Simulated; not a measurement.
In DFT-PBE with PAW potentials, BaTe in the rock salt structure (Fm-3m) relaxes to a = 7.065 Å. Ba has 6 nearest neighbours from 3.53 Å (octahedral); Te has 6 nearest neighbours from 3.53 Å (octahedral). Against the elements it lies at -1.82 eV/atom, with no fitted shifts.

It is gapped at this level: 1.66 eV (indirect). The valence maximum lies at Γ and the conduction minimum at X (3 equivalent valleys). The screened hybrid HSE06 puts the gap at 2.35 eV. Gap from PBE with spin–orbit coupling: 1.39 eV. The electron mass is 0.28, 0.28, 1.3 mₑ (principal values).

An equation-of-state fit gives a bulk modulus of 28.6 GPa. The relaxed-ion elastic constants in GPa are C11 = 66.8, C12 = 9.6, C44 = 11.3. The elastic constants imply a Debye temperature near 170 K. Perturbation theory gives ε∞ = 5.90. Letting the ions move raises it to ε0 = 13.1. Born charges are Ba +2.58, Te -2.58 e. Without the LO–TO term the highest mode at Γ lies at 88 cm⁻¹. Bader charges are Ba +1.36, Te -1.36 e.

Measured, for comparison: gap (eV) 3.08 [optical gap; below room temperature; 113 K; as given in M J Lucero, T M Henderson, G E Scuseria, Journal of Physics Condensed Matter (2012), arXiv:1111.4515] against 1.66 (1.39 with spin–orbit coupling); HSE06 2.35; a (Å) 7.007 [room temperature; as given in M J Lucero, T M Henderson, G E Scuseria, Journal of Physics Condensed Matter (2012), arXiv:1111.4515] against 7.065. The calculation is for a static lattice.

Symmetry was held in the PBE relaxation. The references are the lowest solids computed at this level, not always the standard phases. Scalar-relativistic: spin–orbit coupling is off unless named, which matters more the heavier the elements.

Potentials: the later of the program's two PAW sets.
